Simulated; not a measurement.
Relaxed-ion elastic tensor of InSb (zinc blende, space group No. 216) in GPa (Voigt order), the unnamed program at the r²SCAN level (PAW); density 5.57 g/cm³, 35.25 Å³ per atom.

```
      1     2     3     4     5     6
-  ----  ----  ----  ----  ----  ----
1  63.6  33.4  33.4   0.0   0.0   0.0
2  33.4  63.6  33.4   0.0   0.0   0.0
3  33.4  33.4  63.6   0.0   0.0   0.0
4   0.0   0.0   0.0  29.5   0.0   0.0
5   0.0   0.0   0.0   0.0  29.5   0.0
6   0.0   0.0   0.0   0.0   0.0  29.5
```

**Question.** Is the crystal mechanically stable?

**Answer.** Yes: the smallest eigenvalue of C is 29.5 GPa.

**Question.** Work out the Voigt, Reuss and Hill averages.

**Answer.** K_V = 43.5, K_R = 43.5, K_H = 43.5; G_V = 23.8, G_R = 21.4, G_H = 22.6 GPa.

**Question.** Give Young's modulus, Poisson's ratio, Pugh's ratio and the universal anisotropy index.

**Answer.** E = 9KG/(3K + G) = 57.7 GPa; ν = 0.28; K/G = 1.93 (ductile by the Pugh limit of 1.75); A_U = 5G_V/G_R + K_V/K_R − 6 = 0.56.

**Question.** Estimate the sound speeds and the Debye temperature.

**Answer.** v_l = √((K + 4G/3)/ρ) = 3630 m/s, v_t = √(G/ρ) = 2010 m/s, mean 2240 m/s; Θ = (h/k)(3n/4πV)^(1/3) v_m = 204 K.

**Question.** Give the Zener ratio and Young's modulus along [100], [110] and [111].

**Answer.** A = 2C44/(C11 − C12) = 1.96; 1/E = S11 − 2(S11 − S12 − S44/2)Γ with Γ = 0, 1/4, 1/3 gives 40.6, 60.5, 72.3 GPa.

Space group F-43m (zinc blende). The r²SCAN relaxation kept the symmetry of its start. The measured gap is 0.26 eV (E0, Γ; static lattice; as given in arXiv:2302.06325), which this level misses. As this level gives no gap, shear constants depend on the k-mesh and smearing (Fermi–Dirac, 0.1 eV here). Scalar-relativistic: spin–orbit coupling is off unless named, which matters more the heavier the elements.

Potentials: the earlier of the program's two PAW sets. The files were generated under PBE; for other functionals the program regenerates the frozen cores, and for LDA and PBEsol the local potential too.
